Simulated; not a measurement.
**Hexagonal BN, band gap**

Reference value: 6.43 eV (measured, zero-temperature vibrational correction of 0.35 eV (computed, DFT) added back, VBM→CBM, indirect; as tabulated in Hunt et al. (2020), arXiv:2003.06608).

Question: Which of these levels comes closest to the reference?
A. PBE-D3(BJ)
B. Hartree–Fock
C. G0W0@PBE
D. r²SCAN

Answer: C, G0W0@PBE

```json
[
 {"level (code)": "PBE-D3(BJ)", "value (eV)": "4.23", "cell (Å³/atom)": "9.00", "error (eV)": "-2.20"},
 {"level (code)": "r²SCAN", "value (eV)": "4.79 (indirect)", "cell (Å³/atom)": "9.13", "error (eV)": "-1.64"},
 {"level (code)": "Hartree–Fock", "value (eV)": "13.12 (indirect)", "cell (Å³/atom)": "9.13", "error (eV)": "+6.69"},
 {"level (code)": "G0W0@PBE", "value (eV)": "6.04 ± 0.005 (indirect)", "cell (Å³/atom)": "9.04", "error (eV)": "-0.39"}
]
```

The best agreement in this table is that of G0W0@PBE (-0.39 eV). Hartree–Fock (+6.69 eV) misses by most. No level tried lands within 0.2 eV.

Semilocal Kohn–Sham gaps run low as a rule, and all computed values are for a static lattice, while measured ones hold electron–phonon shifts unless said otherwise.  A ± on a computed value is a rough bar: the spread of its extrapolation, a floor set from checks against published values, or a statistical error. PBE-D3(BJ): the gap is read on the k mesh or supercell of the run alone and can be too large. Values are at the measured cell; PBE-D3(BJ) at the level's own equilibrium cell. Cutoffs and k meshes differ between the levels. The program's density-functional and Hartree–Fock values are scalar-relativistic unless marked +SOC, with PAW data made under PBE.

Differences are worked out from the printed values.
